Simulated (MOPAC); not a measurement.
# PM6-D3H4X run of CCl4 (carbon tetrachloride)

We compute a geometry optimisation of CCl4 (carbon tetrachloride). 

The calculation is run with MOPAC 23.2.5.

5 further runs of the same task are left out: 1 that didn't finish, 4 set aside as unsound or not needed.

**Measured values to compare with.**

Active Thermochemical Tables quotes, for the gas at 298.15 K: heat of formation -23.3 kcal/mol.

The results are compared with them further down.

### Step 1. The molecule

CCl4 has 5 atoms, charge 0, and is taken as a singlet. As SMILES, `ClC(Cl)(Cl)Cl`. All atoms were displaced at random from a relaxed shape. The run starts from this shape.

Bond lengths: Cl1–C2 1.789 Å, C2–Cl3 1.738 Å, C2–Cl4 1.770 Å, C2–Cl5 1.760 Å. Angles: Cl1–C2–Cl3 109.9°, Cl1–C2–Cl4 109.2°, Cl1–C2–Cl5 108.9°, Cl3–C2–Cl4 109.8°, Cl3–C2–Cl5 110.2°, Cl4–C2–Cl5 108.8°.

### Step 2. A geometry optimisation at PM6-D3H4X

File job.mop:

```
PM6-D3H4X GRADIENTS GNORM=0.01 CYCLES=300 DISP SINGLET BONDS AUX(PRECISION=9) THREADS=1
job CCl4

Cl    -0.671850 1     0.151988 1     1.634593 1
C      0.019125 1    -0.007472 1    -0.007564 1
Cl     1.439182 1    -1.008787 1     0.043526 1
Cl    -1.188047 1    -0.734697 1    -1.078168 1
Cl     0.425035 1     1.594193 1    -0.614624 1
```

Command:

```
mopac job.mop
```

job.out:

```text
MOPAC v23.2.5
PM6-D3H4X CALCULATION RESULTS

 *  PM6-D3H4   - CORRECT DISPERSION AND HYDROGEN BOND TERMS USING THE D3H4 METHOD
 *  SINGLET    - SPIN STATE DEFINED AS A SINGLET
 *  THREADS=1  - MULTI-THREADING NOT USED
 *  CYCLES=    - DO A MAXIMUM OF 300 STEPS
 *  GNORM      - EXIT WHEN GRADIENT NORM DROPS BELOW 0.010
 *  AUX        - OUTPUT AUXILIARY INFORMATION
 *  GRADIENTS  - ALL GRADIENTS TO BE PRINTED
 *  DISP       - PRINT DISPERSION AND HYDROGEN BOND ENERGIES
 *  BONDS      - FINAL BOND-ORDER MATRIX TO BE PRINTED
PM6-D3H4X GRADIENTS GNORM=0.01 CYCLES=300 DISP SINGLET BONDS AUX(PRECISION=9) THREADS=1
 job CCl4

   ATOM   CHEMICAL          X               Y               Z
  NUMBER   SYMBOL      (ANGSTROMS)     (ANGSTROMS)     (ANGSTROMS)

     1      Cl         -0.67185000  *   0.15198800  *   1.63459300  *
     2       C          0.01912500  *  -0.00747200  *  -0.00756400  *
     3      Cl          1.43918200  *  -1.00878700  *   0.04352600  *
     4      Cl         -1.18804700  *  -0.73469700  *  -1.07816800  *
     5      Cl          0.42503500  *   1.59419300  *  -0.61462400  *

          CARTESIAN COORDINATES

    NO.       ATOM           X           Y           Z

     1        Cl         -0.6719      0.1520      1.6346
     2         C          0.0191     -0.0075     -0.0076
     3        Cl          1.4392     -1.0088      0.0435
     4        Cl         -1.1880     -0.7347     -1.0782
     5        Cl          0.4250      1.5942     -0.6146

           Empirical Formula: C Cl4  =     5 atoms

      MOLECULAR POINT GROUP   :   C1

 SINGLET STATE CALCULATION

      RHF CALCULATION, NO. OF DOUBLY OCCUPIED LEVELS = 16

          Geometry optimization using EF

          DIAGONAL MATRIX USED AS START HESSIAN

 CYCLE:     1 TIME:   0.008 TIME LEFT:  2.00D  GRAD.:    37.171 HEAT: -22.53398
 CYCLE:     2 TIME:   0.016 TIME LEFT:  2.00D  GRAD.:    24.990 HEAT: -23.03757
 CYCLE:     3 TIME:   0.008 TIME LEFT:  2.00D  GRAD.:    15.409 HEAT: -23.23329
 CYCLE:     4 TIME:   0.016 TIME LEFT:  2.00D  GRAD.:     5.151 HEAT: -23.35246
 CYCLE:     5 TIME:   0.000 TIME LEFT:  2.00D  GRAD.:     1.726 HEAT: -23.36611
 CYCLE:     6 TIME:   0.008 TIME LEFT:  2.00D  GRAD.:     0.779 HEAT: -23.36877
 CYCLE:     7 TIME:   0.008 TIME LEFT:  2.00D  GRAD.:     0.484 HEAT: -23.36980
 CYCLE:     8 TIME:   0.008 TIME LEFT:  2.00D  GRAD.:     0.243 HEAT: -23.36995
 CYCLE:     9 TIME:   0.008 TIME LEFT:  2.00D  GRAD.:     0.093 HEAT: -23.37001
 CYCLE:    10 TIME:   0.008 TIME LEFT:  2.00D  GRAD.:     0.059 HEAT: -23.37002
 CYCLE:    11 TIME:   0.000 TIME LEFT:  2.00D  GRAD.:     0.047 HEAT: -23.37003
 CYCLE:    12 TIME:   0.008 TIME LEFT:  2.00D  GRAD.:     0.023 HEAT: -23.37003
 CYCLE:    13 TIME:   0.008 TIME LEFT:  2.00D  GRAD.:     0.017 HEAT: -23.37003
 CYCLE:    14 TIME:   0.008 TIME LEFT:  2.00D  GRAD.:     0.017 HEAT: -23.37003
 CYCLE:    15 TIME:   0.008 TIME LEFT:  2.00D  GRAD.:     0.017 HEAT: -23.37003
 CYCLE:    16 TIME:   0.008 TIME LEFT:  2.00D  GRAD.:     0.018 HEAT: -23.37003
 CYCLE:    17 TIME:   0.000 TIME LEFT:  2.00D  GRAD.:     0.016 HEAT: -23.37003
 CYCLE:    18 TIME:   0.008 TIME LEFT:  2.00D  GRAD.:     0.016 HEAT: -23.37003
 CYCLE:    19 TIME:   0.008 TIME LEFT:  2.00D  GRAD.:     0.016 HEAT: -23.37003
 CYCLE:    20 TIME:   0.008 TIME LEFT:  2.00D  GRAD.:     0.016 HEAT: -23.37003
 CYCLE:    21 TIME:   0.008 TIME LEFT:  2.00D  GRAD.:     0.016 HEAT: -23.37003

 HEAT OF FORMATION IS ESSENTIALLY STATIONARY

 -------------------------------------------------------------------------------
 PM6-D3H4X GRADIENTS GNORM=0.01 CYCLES=300 DISP SINGLET BONDS AUX(PRECISION=9) THREADS=1
 job CCl4

     GEOMETRY OPTIMISED USING EIGENVECTOR FOLLOWING (EF).
     SCF FIELD WAS ACHIEVED

                              PM6-D3H4X CALCULATION

          FINAL HEAT OF FORMATION =        -23.37003 KCAL/MOL =     -97.78021 KJ/MOL

          TOTAL ENERGY            =     -26295.73837 KCAL/MOL = ELECTRONIC ENERGY + CORE-CORE REPULSION
          ENERGY OF ATOMS         =      26272.37659 KCAL/MOL
                              SUM =        -23.36178 KCAL/MOL
          DISPERSION ENERGY       =         -0.00825 KCAL/MOL
                              SUM =        -23.37003 KCAL/MOL = FINAL HEAT OF FORMATION

          TOTAL ENERGY            =      -1140.29114 EV
          ELECTRONIC ENERGY       =      -3277.82197 EV
          CORE-CORE REPULSION     =       2137.53083 EV
          COSMO AREA              =        132.12 SQUARE ANGSTROMS
          COSMO VOLUME            =        125.94 CUBIC ANGSTROMS

          GRADIENT NORM           =          0.01648          =       0.00737 PER ATOM
          IONIZATION POTENTIAL    =         11.544410 EV
          HOMO LUMO ENERGIES (EV) =        -11.544 -1.244
          NO. OF FILLED LEVELS    =         16
          MOLECULAR WEIGHT        =        153.8230         POINT GROUP:  Td

          MOLECULAR DIMENSIONS (Angstroms)

            Atom       Atom       Distance
           Cl     5   Cl     1     2.85201
           Cl     4   Cl     3     2.85189
           Cl     3   Cl     1     2.01662

          SCF CALCULATIONS        =         24

          WALL-CLOCK TIME         =      0.172 SECONDS
          COMPUTATION TIME        =      0.171 SECONDS

       FINAL  POINT  AND  DERIVATIVES

   PARAMETER     ATOM    TYPE            VALUE        GRADIENT
      1          1 Cl    CARTESIAN X    -0.662430     -0.007051  KCAL/ANGSTROM
      2          1 Cl    CARTESIAN Y     0.146329     -0.005850  KCAL/ANGSTROM
      3          1 Cl    CARTESIAN Z     1.603740     -0.002326  KCAL/ANGSTROM
      4          2  C    CARTESIAN X     0.003343      0.000071  KCAL/ANGSTROM
      5          2  C    CARTESIAN Y    -0.000333     -0.000365  KCAL/ANGSTROM
      6          2  C    CARTESIAN Z    -0.004168      0.000878  KCAL/ANGSTROM
      7          3 Cl    CARTESIAN X     1.432709      0.003407  KCAL/ANGSTROM
      8          3 Cl    CARTESIAN Y    -1.002559      0.005682  KCAL/ANGSTROM
      9          3 Cl    CARTESIAN Z     0.046891      0.003351  KCAL/ANGSTROM
     10          4 Cl    CARTESIAN X    -1.181129      0.006808  KCAL/ANGSTROM
     11          4 Cl    CARTESIAN Y    -0.729114     -0.001830  KCAL/ANGSTROM
     12          4 Cl    CARTESIAN Z    -1.060524     -0.006373  KCAL/ANGSTROM
     13          5 Cl    CARTESIAN X     0.424355     -0.003234  KCAL/ANGSTROM
     14          5 Cl    CARTESIAN Y     1.583885      0.002363  KCAL/ANGSTROM
     15          5 Cl    CARTESIAN Z    -0.606756      0.004469  KCAL/ANGSTROM

   ATOM   CHEMICAL          X               Y               Z
  NUMBER   SYMBOL      (ANGSTROMS)     (ANGSTROMS)     (ANGSTROMS)

     1      Cl         -0.66242992  *   0.14632939  *   1.60373950  *
     2       C          0.00334349  *  -0.00033267  *  -0.00416787  *
     3      Cl          1.43270940  *  -1.00255851  *   0.04689088  *
     4      Cl         -1.18112873  *  -0.72911421  *  -1.06052425  *
     5      Cl          0.42435494  *   1.58388486  *  -0.60675587  *

                             CARTESIAN COORDINATES

   1   Cl       -0.662429925     0.146329394     1.603739502
   2    C        0.003343491    -0.000332668    -0.004167867
   3   Cl        1.432709403    -1.002558512     0.046890884
   4   Cl       -1.181128735    -0.729114214    -1.060524250
   5   Cl        0.424354943     1.583884856    -0.606755868

           Empirical Formula: C Cl4  =     5 atoms

      MOLECULAR POINT GROUP   :   Td

                  EIGENVALUES
 -29.96622 -26.84726 -26.84721 -26.84712 -22.68678 -17.39409 -17.39400 -17.39383
 -12.58710 -12.58698 -11.80795 -11.80790 -11.80779 -11.54453 -11.54445 -11.54441
  -1.24390  -0.57459  -0.57449  -0.57444  84.46215  84.98698  84.98709  84.98723
  86.05214  86.05216  86.08199  86.08203  86.08207  87.07392  87.07399  87.07427
  87.57140  87.57154  87.57164  87.73582  87.73587  88.20003  88.20027  88.20032

              NET ATOMIC CHARGES AND DIPOLE CONTRIBUTIONS

  ATOM NO.   TYPE          CHARGE      No. of ELECS.   s-Pop       p-Pop       d-Pop
    1         Cl          -0.038798        7.0388     1.99194     5.03916     0.00770
    2          C           0.155179        3.8448     1.16244     2.68238
    3         Cl          -0.038816        7.0388     1.99194     5.03918     0.00770
    4         Cl          -0.038774        7.0388     1.99194     5.03914     0.00770
    5         Cl          -0.038791        7.0388     1.99194     5.03915     0.00770
 DIPOLE           X         Y         Z       TOTAL
 POINT-CHG.    -0.000     0.000    -0.000     0.000
 HYBRID         0.000    -0.000     0.000     0.000
 SUM           -0.000     0.000    -0.000     0.000

          ATOMIC ORBITAL ELECTRON POPULATIONS

     Atom    s        px        py        pz      x^2-y^2     xz        z^2       yz        xy
    1 Cl   1.99194   1.84343   1.96383   1.23190   0.00036   0.00238   0.00311   0.00140   0.00044
    2  C   1.16244   0.89413   0.89413   0.89413
    3 Cl   1.99194   1.38674   1.68322   1.96922   0.00178   0.00119   0.00117   0.00058   0.00299
    4 Cl   1.99194   1.56943   1.81833   1.65138   0.00118   0.00239   0.00124   0.00127   0.00162
    5 Cl   1.99194   1.91936   1.25349   1.86630   0.00228   0.00048   0.00107   0.00207   0.00181

          BONDING CONTRIBUTION OF EACH M.O.

  0.9975  0.1855  0.1855  0.1854  0.7459  1.4786  1.4786  1.4786  0.0610  0.0611
  0.4621  0.4621  0.4621  0.0615  0.0615  0.0615 -2.2330 -2.0309 -2.0309 -2.0309
 -0.0261 -0.0064 -0.0064 -0.0064 -0.0032 -0.0032 -0.0036 -0.0036 -0.0036 -0.0077
 -0.0077 -0.0077 -0.0040 -0.0040 -0.0040 -0.0013 -0.0013 -0.0010 -0.0010 -0.0010

            (VALENCIES)   BOND ORDERS

     1 Cl     (1.122)     2  C 0.985     3 Cl 0.046     4 Cl 0.046     5 Cl 0.046

     2  C     (3.940)     1 Cl 0.985     3 Cl 0.985     4 Cl 0.985     5 Cl 0.985

     3 Cl     (1.122)     2  C 0.985     1 Cl 0.046     4 Cl 0.046     5 Cl 0.046

     4 Cl     (1.122)     2  C 0.985     1 Cl 0.046     3 Cl 0.046     5 Cl 0.046

     5 Cl     (1.122)     2  C 0.985     1 Cl 0.046     3 Cl 0.046     4 Cl 0.046

 *                    *
 * JOB ENDED NORMALLY *
 *                    *

 TOTAL JOB TIME:             0.17 SECONDS

 == MOPAC DONE ==
```

Wall time 0.2 s (1 thread of Arm Neoverse N1, shared host).

Steps, from the record of the run:

```tsv
step	energy from the first frame kept (eV)	largest force (eV/Å)
0	0.0000	1.1200
1	-0.0218	0.8656
2	-0.0303	0.5020
3	-0.0355	0.1343
4	-0.0361	0.0478
5	-0.0362	0.0195
6	-0.0362	0.0144
7	-0.0363	0.0069
8	-0.0363	0.0023
9	-0.0363	0.0016
10	-0.0363	0.0011
11	-0.0363	0.0007
12	-0.0363	0.0004
13	-0.0363	0.0004
14	-0.0363	0.0004
15	-0.0363	0.0005
16	-0.0363	0.0004
17	-0.0363	0.0004
18	-0.0363	0.0004
19	-0.0363	0.0004
20	-0.0363	0.0004
```

After the run. Bond lengths: Cl1–C2 1.746 Å, C2–Cl3 1.746 Å, C2–Cl4 1.746 Å, C2–Cl5 1.746 Å. Angles: Cl1–C2–Cl3 109.5°, Cl1–C2–Cl4 109.5°, Cl1–C2–Cl5 109.5°, Cl3–C2–Cl4 109.5°, Cl3–C2–Cl5 109.5°, Cl4–C2–Cl5 109.5°.

### Step 3. Summary of results

Level: PM6-D3H4X.

```
               quantity           value
total energy at the end    -41.90493 Eh
          dipole moment          0.00 D
            HOMO energy       -11.54 eV
            LUMO energy        -1.24 eV
          HOMO–LUMO gap        10.30 eV
      dispersion energy    -0.03 kJ/mol
      heat of formation  -23.4 kcal/mol
```

What this shows: At the final geometry: Bond lengths: Cl1–C2 1.746 Å, C2–Cl3 1.746 Å, C2–Cl4 1.746 Å, C2–Cl5 1.746 Å. Angles: Cl1–C2–Cl3 109.5°, Cl1–C2–Cl4 109.5°, Cl1–C2–Cl5 109.5°, Cl3–C2–Cl4 109.5°, Cl3–C2–Cl5 109.5°, Cl4–C2–Cl5 109.5°. The optimisation took 20 steps and changed the energy by -0.036 eV. The measured heat of formation at 298 K is -23.3 kcal/mol (Active Thermochemical Tables); the method is off by -0.0 kcal/mol.
